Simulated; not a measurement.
Input:

InAs:
```
InAs
1.0
    0.00000     3.09323     3.09323
    3.09323     0.00000     3.09323
    3.09323     3.09323     0.00000
As In
1 1
Direct
  0.75000   0.75000   0.75000
  0.00000   0.00000   0.00000
```

This is the PBE-relaxed structure.

### Question
All from the unnamed program at the PBE level (PAW), unless another level is named. Predict the electronic character.

### Answer
no gap, with almost no states at the Fermi level (zero-gap or semimetallic).

### Question
Next, the formation energy from the elements (no fitted shifts)?

### Answer
-0.24 eV/atom.

### Question
Next, the HSE06 gap on the PBE cell?

### Answer
0.14 eV (a hybrid on a coarse mesh can open a false gap in a semimetal).

### Question
Give the gap with spin–orbit coupling.

### Answer
none (metallic).

Space group F-43m (zinc blende). The PBE relaxation kept the symmetry of its start; phonons on a q-mesh show no instability. The measured gap is 0.44 eV (E0, Γ; static lattice; as given in arXiv:2302.06325), which this level misses. The references are the lowest solids computed at this level, not always the standard phases. Scalar-relativistic: spin–orbit coupling is off unless named, which matters more the heavier the elements.

Potentials: the later of the program's two PAW sets.
